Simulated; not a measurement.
Here is the system:

CdO:
Space group Fm-3m (No. 225); a = 4.6349 Å, b = 4.6349 Å, c = 4.6349 Å, α = 90.00°, β = 90.00°, γ = 90.00°

```csv
atom,site,symmetry,x,y,z
Cd,4a,m-3m,0.0000,0.0000,0.0000
O,4b,m-3m,0.5000,0.5000,0.5000
```
(The calculation used a cell of 2 atoms; values per cell refer to that cell.)

This is the LDA-relaxed structure.

All from DFT-LDA with PAW potentials, unless another level is named. Give the electronic character.

metallic (no gap).

Next, the formation energy from the elements (no fitted shifts)?

-1.10 eV/atom.

What about the density of states at the Fermi level?

0.05 states/eV per atom (mean over ±0.08 eV).

Symmetry was held in the LDA relaxation. The measured gap is 0.84 eV (lower of two indirect gaps; 0 K or low temperature; 100 K; as given in E. Menéndez-Proupin, G. Gutiérrez, E. Palmero et al., Physical Review B (2004), arXiv:cond-mat/0405700), which this level misses. The references are the lowest solids computed at this level, not always the standard phases (solids in place of the gases). Spin–orbit coupling is left out wherever it is not named.

Potentials: the earlier of the program's two PAW sets. The files were generated under PBE; for other functionals the program regenerates the frozen cores, and for LDA and PBEsol the local potential too.
